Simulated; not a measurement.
**AlSiH (singlet): one geometry, many settings at distance Si1–Al2 = 5.116 Å**

Aim: run AlSiH (singlet) at one geometry under a spread of methods and options, and see what each costs and gives.

Program: an electronic-structure code, Gaussian basis. Level of theory: the settings change from run to run. These are calculated values, not measurements.

24 further runs of the same task are left out: 3 for a known fault of the program, 1 for a mislabelled method, 16 that didn't finish, 4 set aside as unsound or not needed.

### 1 The geometry

The geometry derives from a PBE0/def2-TZVP stationary point (not a proven minimum). One bond is set to the value named and the two fragments are kept rigid.

3 atoms, charge 0, spin multiplicity 1.

Atoms are counted from 1 here; the program's logs count them from 0.

Bond lengths: Al2–H3 1.595 Å.

### 2 HF/6-31G

The input, in.yaml:

```yaml
crystal:
  periodic: [false, false, false]
  atoms:
    - {symbol: Si, position_ang: [0.000000, 0.000000, 3.942269]}
    - {symbol: Al, position_ang: [0.000000, 0.000000, -1.173731]}
    - {symbol: H, position_ang: [0.000000, 0.000000, -2.768537]}
basis:
  gaussian: {orbitals: 6-31G, fitting: {mean_field: def2-universal-jkfit}}
magnetization: {spin_polarized: false}
hamiltonian: {xc: hf}
accuracy: high
output: {forces: true, orbitals: {seedname: orbitals}}
```

Run with:

```
$ dft run in.yaml --threads 1 --pin off --events-out ev --progress --plain --max-ram 2393MiB
```

The log of the run:

```text
Functional definition: HF
  name "HF"
  cite "Fock, Z. Phys. 61, 126 (1930) doi:10.1007/BF01340294"
  parent pbe
  exchange = exact_x
  correlation = 0
274 factors; integrals over basis functions are off by at most 1.0e-1 eV
mean field evaluation 1: about -14454.2089 eV, gradient 6.4e0 eV
mean field evaluation 2: about -14454.5495 eV, gradient 1.7e0 eV
mean field evaluation 4: about -14454.5819 eV, gradient 4.8e-2 eV
mean field evaluation 8: about -14454.3760 eV, gradient 4.0e0 eV
mean field evaluation 16: about -14454.4226 eV, gradient 2.1e-1 eV
mean field evaluation 32: about -14454.4223 eV, gradient 3.7e-1 eV
mean field -14454.58195785 eV, -531.1960892835 hartree, gradient 1.6e-8 eV, S^2 0.000000; 2 other end points of the search recorded, 0 dependent functions left out
the calculation of the forces begins
reference -14454.58195785 eV, -531.1960892835 hartree; 14, 14 occupied and 14, 14 virtual orbitals, 274 factors
Total energy: -14454.58195785 eV, -531.1960892835 hartree
Atom 0 at     0.000000     0.000000     3.942269 Å, force     0.000000    -0.000000    -0.055177 eV/Å
Atom 1 at     0.000000     0.000000    -1.173731 Å, force     0.000000    -0.000000     1.094768 eV/Å
Atom 2 at     0.000000     0.000000    -2.768537 Å, force    -0.000000     0.000000    -1.039591 eV/Å
Dipole moment:    -0.000000     0.000000    -0.212066 e Å
```

It took 0.15 s on 1 thread of Arm Neoverse V1, shared host.

### 3 MRCISD+Q(relaxed)(6,3)/6-31G

The input, in.yaml:

```yaml
crystal:
  periodic: [false, false, false]
  atoms:
    - {symbol: Si, position_ang: [0.000000, 0.000000, 3.942269]}
    - {symbol: Al, position_ang: [0.000000, 0.000000, -1.173731]}
    - {symbol: H, position_ang: [0.000000, 0.000000, -2.768537]}
basis:
  gaussian: {orbitals: 6-31G}
correlation: {method: fic_mrcisd_q_relaxed, electrons: all, active_space: {window: {electrons: 6, orbitals: 3}}}
```

Same command.

The log of the run, cut to the lines that bear on the results:

```text
Functional definition: HF
  name "HF"
  cite "Fock, Z. Phys. 61, 126 (1930) doi:10.1007/BF01340294"
  parent pbe
[...]
310 factors; integrals over basis functions are off by at most 1.5e-4 eV
[...]
mean field -14454.58173549 eV, -531.1960811119 hartree, gradient 1.1e-6 eV, S^2 0.000000; 8 other end points of the search recorded, 0 dependent functions left out; unrestricted orbitals would lower it
reference -14454.58173549 eV, -531.1960811119 hartree; 14, 14 occupied and 14, 14 virtual orbitals, 310 factors
state -14454.58173549 eV, -531.1960811119 hartree
contracted CI cycle   1: correlation 0.00000000 eV, 0.0000000000 hartree, residual 9.92e0 eV
contracted CI cycle   2: correlation -2.08586167 eV, -0.0766540026 hartree, residual 3.91e0 eV
contracted CI cycle   3: correlation -2.23305261 eV, -0.0820631697 hartree, residual 1.12e0 eV
contracted CI cycle   4: correlation -2.25840802 eV, -0.0829949640 hartree, residual 4.32e-1 eV
[...]
contracted CI cycle   7: correlation -2.27126865 eV, -0.0834675833 hartree, residual 1.59e-1 eV
contracted CI cycle   8: correlation -2.27162305 eV, -0.0834806072 hartree, residual 5.74e-2 eV
contracted CI cycle   9: correlation -2.27168954 eV, -0.0834830509 hartree, residual 2.74e-2 eV
contracted CI cycle  10: correlation -2.27169871 eV, -0.0834833880 hartree, residual 1.13e-2 eV
contracted CI cycle  11: correlation -2.27170258 eV, -0.0834835298 hartree, residual 9.45e-3 eV
contracted CI cycle  12: correlation -2.27170672 eV, -0.0834836822 hartree, residual 1.17e-2 eV
contracted CI cycle  13: correlation -2.27171003 eV, -0.0834838039 hartree, residual 6.88e-3 eV
contracted CI cycle  14: correlation -2.27171074 eV, -0.0834838297 hartree, residual 2.68e-3 eV
contracted CI cycle  15: correlation -2.27171083 eV, -0.0834838333 hartree, residual 1.09e-3 eV
state -14454.58173549 eV, -531.1960811119 hartree; corrected -14457.11011355 eV, -531.2889972918 hartree
WARN: 3 active orbitals are nearly empty or full. The corrections depend on them more than the energy does, and are more stable in an active space without them
Total energy: -14457.11011355 eV, -531.2889972918 hartree
```

Wall time 1.1 s (1 thread of Arm Neoverse V1, shared host).

From the report: 1 determinant; active occupations 2.00, 2.00, 2.00. The report marks this result as in doubt.

### 4 CISDT/6-31G

The input, in.yaml:

```yaml
crystal:
  periodic: [false, false, false]
  atoms:
    - {symbol: Si, position_ang: [0.000000, 0.000000, 3.942269]}
    - {symbol: Al, position_ang: [0.000000, 0.000000, -1.173731]}
    - {symbol: H, position_ang: [0.000000, 0.000000, -2.768537]}
basis:
  gaussian: {orbitals: 6-31G, fitting: {mean_field: def2-universal-jkfit}}
correlation: {active_space: {ras: {orbitals: [4, 0, 14], electrons: 8, max_holes: 3, max_particles: 3}, fixed_orbitals: true}}
```

The command is unchanged.

The log of the run:

```text
Functional definition: HF
  name "HF"
  cite "Fock, Z. Phys. 61, 126 (1930) doi:10.1007/BF01340294"
  parent pbe
  exchange = exact_x
  correlation = 0
274 factors; integrals over basis functions are off by at most 1.0e-1 eV
mean field evaluation 1: about -14454.2089 eV, gradient 6.4e0 eV
mean field evaluation 2: about -14454.5495 eV, gradient 1.7e0 eV
mean field evaluation 4: about -14454.5819 eV, gradient 4.8e-2 eV
mean field evaluation 8: about -14454.5221 eV, gradient 1.7e0 eV
mean field evaluation 16: about -14454.4371 eV, gradient 2.2e-1 eV
mean field evaluation 32: about -14454.4226 eV, gradient 3.2e-1 eV
mean field -14454.58195782 eV, -531.1960892824 hartree, gradient 1.1e-6 eV, S^2 0.000000; 8 other end points of the search recorded, 0 dependent functions left out
reference -14454.58195782 eV, -531.1960892824 hartree; 14, 14 occupied and 14, 14 virtual orbitals, 274 factors
state -14456.93346211 eV, -531.2825054710 hartree
Total energy: -14456.93346211 eV, -531.2825054710 hartree
```

Wall time 0.96 s (1 thread of Arm Neoverse V1, shared host).

From the report: 16,088 determinants.

### 5 CASCI(6,4)/6-31G

The input, in.yaml:

```yaml
crystal:
  periodic: [false, false, false]
  atoms:
    - {symbol: Si, position_ang: [0.000000, 0.000000, 3.942269]}
    - {symbol: Al, position_ang: [0.000000, 0.000000, -1.173731]}
    - {symbol: H, position_ang: [0.000000, 0.000000, -2.768537]}
basis:
  gaussian: {orbitals: 6-31G}
correlation: {active_space: {window: {electrons: 6, orbitals: 4}, fixed_orbitals: true, states: [{multiplicity: 1, weights: [1, 1, 0.5, 1]}], root: 2}}
scf: {lower_state_search: light}
```

The command is unchanged.

The log of the run, cut to the lines that bear on the results:

```text
Functional definition: HF
  name "HF"
  cite "Fock, Z. Phys. 61, 126 (1930) doi:10.1007/BF01340294"
  parent pbe
[...]
535 factors; integrals over basis functions are off by at most 7.9e-8 eV
[...]
mean field -14454.58178183 eV, -531.1960828147 hartree, gradient 1.6e-6 eV, S^2 0.000000; 8 other end points of the search recorded, 0 dependent functions left out
reference -14454.58178183 eV, -531.1960828147 hartree; 14, 14 occupied and 14, 14 virtual orbitals, 535 factors
state -14454.70922294 eV, -531.2007661891 hartree
state -14454.48150823 eV, -531.1923978279 hartree
state -14453.05479037 eV, -531.1399669136 hartree
state -14450.41714142 eV, -531.0430351025 hartree
Total energy: -14453.05479037 eV, -531.1399669136 hartree
```

Run time: 0.36 s. Hardware: 1 thread of Arm Neoverse V1, shared host.

From the report: 6 determinants; active occupations (of the averaged states) 2.00, 1.71, 1.16, 1.12.

### 6 BCCD on RHF/STO-3G

The input, in.yaml:

```yaml
crystal:
  periodic: [false, false, false]
  atoms:
    - {symbol: Si, position_ang: [0.000000, 0.000000, 3.942269]}
    - {symbol: Al, position_ang: [0.000000, 0.000000, -1.173731]}
    - {symbol: H, position_ang: [0.000000, 0.000000, -2.768537]}
basis:
  gaussian: {orbitals: STO-3G, point_charges: [{charge: -1.00, position_ang: [4.449, -0.577, -0.676]}]}
magnetization: {spin_polarized: false}
hamiltonian: {pseudopotentials: {relativity: none}}
correlation: {method: bccd, electrons: outside_noble_gas}
```

The command is unchanged.

The log of the run, cut to the lines that bear on the results:

```text
Functional definition: HF
  name "HF"
  cite "Fock, Z. Phys. 61, 126 (1930) doi:10.1007/BF01340294"
  parent pbe
[...]
191 factors; integrals over basis functions are off by at most 2.0e-5 eV
[...]
mean field -14282.96212450 eV, -524.8891767360 hartree, gradient 5.2e-9 eV, S^2 0.000000; 11 other end points of the search recorded, 0 dependent functions left out; unrestricted orbitals would lower it
determinant -14282.96212450 eV, -524.8891767360 hartree, with singles and doubles -14285.08718143 eV, -524.9672711376 hartree
determinant -14282.95000002 eV, -524.8887311696 hartree, with singles and doubles -14285.07895212 eV, -524.9669687163 hartree
determinant -14282.86113994 eV, -524.8854656218 hartree, with singles and doubles -14285.01468226 eV, -524.9646068422 hartree
determinant -14282.96212450 eV, -524.8891767360 hartree, with no singles and doubles
determinant -14282.95000002 eV, -524.8887311696 hartree, with no singles and doubles
determinant -14282.86113994 eV, -524.8854656218 hartree, with singles and doubles -14285.04314336 eV, -524.9656527685 hartree
unrestricted determinant -14284.44757364 eV, -524.9437659851 hartree, S^2 1.0000
10 core orbitals not correlated: weight in the atoms' cores, before any rotation towards them, 1.000 or more for the frozen orbitals, at most 0.000 for the correlated occupied ones
reference -14282.86113994 eV, -524.8854656218 hartree; 4, 4 occupied and 5, 5 virtual orbitals, 191 factors
second order -1.14927544 eV of doubles, -0.00000000 eV of singles
cycle   1  -2.18278250 eV  change   -7.8e-4 eV  update   1.0e-3
[...]
cycle  15  -2.18220588 eV  change    2.6e-6 eV  update   1.4e-6
WARN: the results are in doubt because among natural orbitals full CI differs from the method by -0.105 eV
Total energy: -14285.04334582 eV, -524.9656602087 hartree
In doubt: among natural orbitals full CI differs from the method by -0.105 eV
```

Wall time 0.81 s (1 thread of Arm Neoverse V1, shared host).

From the report: correlation -2.1822 eV; largest double amplitude 0.43. The program marks this result as in doubt; its last lines say why.

### 7 CISD/x2c-TZVPPall

The input, in.yaml:

```yaml
crystal:
  periodic: [false, false, false]
  atoms:
    - {symbol: Si, position_ang: [0.000000, 0.000000, 3.942269]}
    - {symbol: Al, position_ang: [0.000000, 0.000000, -1.173731]}
    - {symbol: H, position_ang: [0.000000, 0.000000, -2.768537]}
basis:
  gaussian: {orbitals: x2c-TZVPPall}
correlation: {active_space: {ras: {orbitals: [4, 0, 84], electrons: 8, max_holes: 2, max_particles: 2}, fixed_orbitals: true}}
accuracy: high
```

Launched as before.

The log of the run:

```text
Functional definition: HF
  name "HF"
  cite "Fock, Z. Phys. 61, 126 (1930) doi:10.1007/BF01340294"
  parent pbe
  exchange = exact_x
  correlation = 0
1234 factors; integrals over basis functions are off by at most 2.0e-8 eV
mean field evaluation 1: about -14483.7552 eV, gradient 8.8e0 eV
mean field evaluation 2: about -14483.7559 eV, gradient 8.8e0 eV
mean field evaluation 4: about -14484.2717 eV, gradient 5.9e-1 eV
mean field evaluation 8: about -14484.2735 eV, gradient 1.3e-4 eV
mean field evaluation 16: about -14483.1635 eV, gradient 1.1e1 eV
mean field evaluation 32: about -14484.1525 eV, gradient 6.6e-7 eV
mean field evaluation 64: about -14484.2668 eV, gradient 6.3e-1 eV
mean field -14484.27351706 eV, -532.2872339586 hartree, gradient 3.0e-8 eV, S^2 0.000000; 8 other end points of the search recorded, 0 dependent functions left out
reference -14484.27351706 eV, -532.2872339586 hartree; 14, 14 occupied and 84, 84 virtual orbitals, 1234 factors
state -14488.62913051 eV, -532.4472998008 hartree
Total energy: -14488.62913051 eV, -532.4472998008 hartree
Relativity: scalar
```

Wall time 8 s (1 thread of Arm Neoverse V1, shared host); peak memory 0.33 GiB.

From the report: 42,649 determinants.

### 8 CISD/6-31G

The input, in.yaml:

```yaml
crystal:
  periodic: [false, false, false]
  atoms:
    - {symbol: Si, position_ang: [0.000000, 0.000000, 3.942269]}
    - {symbol: Al, position_ang: [0.000000, 0.000000, -1.173731]}
    - {symbol: H, position_ang: [0.000000, 0.000000, -2.768537]}
basis:
  gaussian: {orbitals: 6-31G}
correlation: {active_space: {ras: {orbitals: [4, 0, 14], electrons: 8, max_holes: 2, max_particles: 2}, fixed_orbitals: true}}
accuracy: high
output: {forces: true}
```

The command is unchanged.

The log of the run, cut to the lines that bear on the results:

```text
Functional definition: HF
  name "HF"
  cite "Fock, Z. Phys. 61, 126 (1930) doi:10.1007/BF01340294"
  parent pbe
[...]
547 factors; integrals over basis functions are off by at most 3.5e-9 eV
[...]
mean field -14454.58178184 eV, -531.1960828151 hartree, gradient 1.7e-8 eV, S^2 0.000000; 8 other end points of the search recorded, 0 dependent functions left out
reference -14454.58178184 eV, -531.1960828151 hartree; 14, 14 occupied and 14, 14 virtual orbitals, 547 factors
state -14456.69363186 eV, -531.2736918720 hartree
[...]
Total energy: -14456.69363186 eV, -531.2736918720 hartree
Atom 0 at     0.000000     0.000000     3.942269 Å, force    -0.000000    -0.000000    -0.058623 eV/Å
Atom 1 at     0.000000     0.000000    -1.173731 Å, force     0.000000     0.000000     1.357502 eV/Å
Atom 2 at     0.000000     0.000000    -2.768537 Å, force    -0.000000     0.000000    -1.298879 eV/Å
Dipole moment:    -0.000000     0.000000    -0.144502 e Å
```

Run time: 0.93 s. Hardware: 1 thread of Arm Neoverse V1, shared host.

From the report: 1,347 determinants.

### 9 BCCD(T) on RHF/6-31++G**

in.yaml: that of step 8 with these lines changed.

```diff
@@ -7,4 +7,5 @@
 basis:
-  gaussian: {orbitals: 6-31G}
-correlation: {active_space: {ras: {orbitals: [4, 0, 14], electrons: 8, max_holes: 2, max_particles: 2}, fixed_orbitals: true}}
+  gaussian: {orbitals: "6-31++G**"}
+magnetization: {spin_polarized: false}
+correlation: {method: bccd_t, electrons: outside_noble_gas}
 accuracy: high
```

Same command.

The log of the run, cut to the lines that bear on the results:

```text
Functional definition: HF
  name "HF"
  cite "Fock, Z. Phys. 61, 126 (1930) doi:10.1007/BF01340294"
  parent pbe
[...]
824 factors; integrals over basis functions are off by at most 6.2e-9 eV
[...]
mean field -14455.03082172 eV, -531.2125847265 hartree, gradient 2.5e-8 eV, S^2 0.000000; 8 other end points of the search recorded, 0 dependent functions left out; unrestricted orbitals would lower it
[...]
determinant -14455.03082172 eV, -531.2125847265 hartree, with singles and doubles -14458.89251112 eV, -531.3544991944 hartree
determinant -14454.89283862 eV, -531.2075139412 hartree, with singles and doubles -14458.81609712 eV, -531.3516910317 hartree
determinant -14455.03082172 eV, -531.2125847265 hartree, with singles and doubles -14458.96341278 eV, -531.3571047824 hartree
determinant -14454.89283862 eV, -531.2075139412 hartree, with singles and doubles -14458.89515497 eV, -531.3545963540 hartree
unrestricted determinant -14456.27649524 eV, -531.2583623838 hartree, S^2 1.0975
10 core orbitals not correlated: weight in the atoms' cores, before any rotation towards them, 1.000 or more for the frozen orbitals, at most 0.000 for the correlated occupied ones
reference -14455.03082172 eV, -531.2125847265 hartree; 4, 4 occupied and 38, 38 virtual orbitals, 824 factors
second order -2.68777514 eV of doubles, -0.00000000 eV of singles
cycle   1  -3.93151774 eV  change    1.1e-3 eV  update   3.9e-3
[...]
cycle  30  -3.92897525 eV  change  -3.7e-11 eV  update  5.3e-10
perturbative correction -0.09814178 eV, -0.0036066439 hartree
[...]
Total energy: -14459.05793875 eV, -531.3605785476 hartree
Atom 0 at     0.000000     0.000000     3.942269 Å, force     0.000000    -0.000000    -0.043513 eV/Å
Atom 1 at     0.000000     0.000000    -1.173731 Å, force    -0.000000     0.000000     0.678431 eV/Å
Atom 2 at     0.000000     0.000000    -2.768537 Å, force     0.000000    -0.000000    -0.634918 eV/Å
Dipole moment:     0.000000    -0.000000    -0.056554 e Å
```

It took 8.5 s on 1 thread of Arm Neoverse V1, shared host.

From the report: correlation -4.0271 eV; largest double amplitude 0.27.

### 10 CCSD on UHF/6-31G*

The input, in.yaml:

```yaml
crystal:
  periodic: [false, false, false]
  atoms:
    - {symbol: Si, position_ang: [0.000000, 0.000000, 3.942269]}
    - {symbol: Al, position_ang: [0.000000, 0.000000, -1.173731]}
    - {symbol: H, position_ang: [0.000000, 0.000000, -2.768537]}
basis:
  gaussian: {orbitals: "6-31G*"}
magnetization: {spin_polarized: true, initial_magnetization: 0}
correlation: {method: ccsd, electrons: outside_noble_gas}
accuracy: high
scf: {lower_state_search: light}
output: {forces: true}
```

Launched as before.

The log of the run, cut to the lines that bear on the results:

```text
Functional definition: HF
  name "HF"
  cite "Fock, Z. Phys. 61, 126 (1930) doi:10.1007/BF01340294"
  parent pbe
[...]
636 factors; integrals over basis functions are off by at most 5.6e-9 eV
[...]
mean field -14456.20784045 eV, -531.2558393670 hartree, gradient 1.3e-9 eV, S^2 1.100342; 56 other end points of the search recorded, 0 dependent functions left out
determinant -14456.20784045 eV, -531.2558393670 hartree, with singles and doubles -14459.42276528 eV, -531.3739856754 hartree
determinant -14456.14232576 eV, -531.2534317466 hartree, with singles and doubles -14459.36282831 eV, -531.3717830321 hartree
determinant -14456.14039432 eV, -531.2533607672 hartree, with singles and doubles -14459.36142994 eV, -531.3717316432 hartree
determinant -14456.13794452 eV, -531.2532707389 hartree, with singles and doubles -14459.36289730 eV, -531.3717855675 hartree
[...]
10 core orbitals not correlated: weight in the atoms' cores, before any rotation towards them, 1.000 or more for the frozen orbitals, at most 0.000 for the correlated occupied ones
reference -14456.20456612 eV, -531.2557190376 hartree; 4, 4 occupied and 26, 26 virtual orbitals, 636 factors
second order -2.14623527 eV of doubles, -0.00000000 eV of singles
cycle   1  -3.27054936 eV  change   -2.2e-6 eV  update   4.5e-6
[...]
cycle  23  -3.27054934 eV  change   6.6e-10 eV  update  5.8e-10
WARN: the results are in doubt because among natural orbitals full CI differs from the method by +1.090 eV
[...]
Total energy: -14459.47511547 eV, -531.3759095091 hartree
Atom 0 at     0.000000     0.000000     3.942269 Å, force    -0.000000     0.000000    -0.049874 eV/Å
Atom 1 at     0.000000     0.000000    -1.173731 Å, force     0.000000    -0.000000     0.907465 eV/Å
Atom 2 at     0.000000     0.000000    -2.768537 Å, force    -0.000000     0.000000    -0.857592 eV/Å
Dipole moment:    -0.000000     0.000000    -0.138082 e Å
In doubt: among natural orbitals full CI differs from the method by +1.090 eV
```

Wall time 29 s (1 thread of Arm Neoverse V1, shared host).

From the report: ⟨S²⟩ of the determinant 1.017 (pure singlet: 0.00); correlation -3.2705 eV; T1 0.014; largest double amplitude 0.34. The determinant is far from a pure spin state, so its energy mixes those of several spin states (harmless only where they are near-degenerate, as at dissociation). Mind the lines of doubt at the end of the log.

### 11 The runs in one table

Where basis and cores are those of an earlier FCI/6-31G run (-14457.0540 eV), and the state is the same kind, the miss against it is given. † marks a result that the program doubts.

| level | correlated | functions | energy (eV) | from FCI (meV) | time |
| --- | --- | --- | --- | --- | --- |
| HF/6-31G |  | 28 | -14454.5820 | 2472.0 | 0.15 s |
| MRCISD+Q(relaxed)(6,3)/6-31G † | all | 28 | -14457.1101 |  | 1.1 s |
| CISDT/6-31G | outside noble gas | 28 | -14456.9335 | 120.5 | 0.96 s |
| CASCI(6,4)/6-31G (excited root 2 of an average) |  | 28 | -14453.0548 |  | 0.36 s |
| BCCD on RHF/STO-3G (beside a point charge) † | outside noble gas | 19 | -14285.0433 |  | 0.81 s |
| CISD/x2c-TZVPPall | valence | 98 | -14488.6291 |  | 8 s |
| CISD/6-31G | outside noble gas | 28 | -14456.6936 | 360.3 | 0.93 s |
| BCCD(T) on RHF/6-31++G** | outside noble gas | 52 | -14459.0579 |  | 8.5 s |
| CCSD on UHF/6-31G* † | outside noble gas | 40 | -14459.4751 |  | 29 s |

### 12 What came out

| quantity | value |
| --- | --- |
| runs | 9 |
| quickest | HF/6-31G, 0.15 s |
| slowest | CCSD on UHF/6-31G* †, 29 s |

**Reading.** Total energies in different bases, with other cores or another treatment of relativity can't be set against each other. CCSD on UHF/6-31G* † took 194 times as long as HF/6-31G; the jobs differ in more than the method. Among the correlated runs with a miss given, it spans +121 to +360 meV. Hartree-Fock, CASSCF and CASCI lack dynamic correlation by design.
